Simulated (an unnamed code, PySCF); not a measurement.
System: H$_{2}$S, charge 0, singlet. H2S (SMILES S).
B3LYP-D3(BJ)/def2-TZVP minimum from the unnamed code:
```
S
H 1 1.3426
H 1 1.3426 2 92.55
```

Property: enthalpy of formation at 298 K (by atomisation, with ideal-gas terms from PySCF's Hessian at B3LYP-D3(BJ)/def2-TZVP and the atoms' measured values of the G2/97 table; no spin-orbit terms), in kcal/mol. UHF or UKS for unpaired electrons; spin-orbit terms are left out. CBS(X,Y): correlation extrapolated as X^-3, Hartree-Fock from the larger set (Q,5: extrapolated as (X+1)exp(-9√X)). A bracket is a step between two methods taken in the basis named. The functionals are non-relativistic, so their misses hold any scalar relativity. Double hybrids freeze cores in their MP2 part. 'core' is core correlation in cc-pwCVTZ (1s frozen past Ne), 'X2C' scalar relativity in cc-pVTZ-DK, both at CCSD(T). Where a partner has so few electrons that a lower coupled-cluster level is exact, that level stands in.

Measured: -4.9 kcal/mol, -20.5 kJ/mol (G2/97 table in ASE (Curtiss et al.)); atomic spin-orbit terms, which the calculations lack, would raise the computed values.

Task: How far off this value is PBE/def2-TZVPD (unnamed code), in which direction, and which of these levels come nearer: r2SCAN/def2-TZVPD, B3LYP/def2-TZVPD, B2PLYP/def2-TZVPD, CCSD(T)/CBS(cc-pV(Q+d)Z,cc-pV(5+d)Z) + core + X2C?

Result: PBE gives -4.3 kcal/mol, 0.6 kcal/mol above it. Errors of the others: r2SCAN/def2-TZVPD (unnamed code) 0.6; B3LYP/def2-TZVPD (unnamed code) 0.9; B2PLYP/def2-TZVPD (unnamed code) 3.8; CCSD(T)/CBS(cc-pV(Q+d)Z,cc-pV(5+d)Z) + core + X2C (unnamed code) -1.0; CCSD(T)/CBS(cc-pV(Q+d)Z,cc-pV(5+d)Z) + [CCSDT(Q) - CCSD(T)]/cc-pV(5+d)Z + [CCSDTQ - CCSDT(Q)]/cc-pV(T+d)Z + core + X2C (unnamed code) -1.1 kcal/mol. Nearer than PBE as computed: none (r2SCAN is level with it at this rounding). The order of PBE and the coupled-cluster levels isn't settled by this: the missing spin-orbit term of the sulfur atom would raise all values, which widens PBE's miss and narrows theirs.
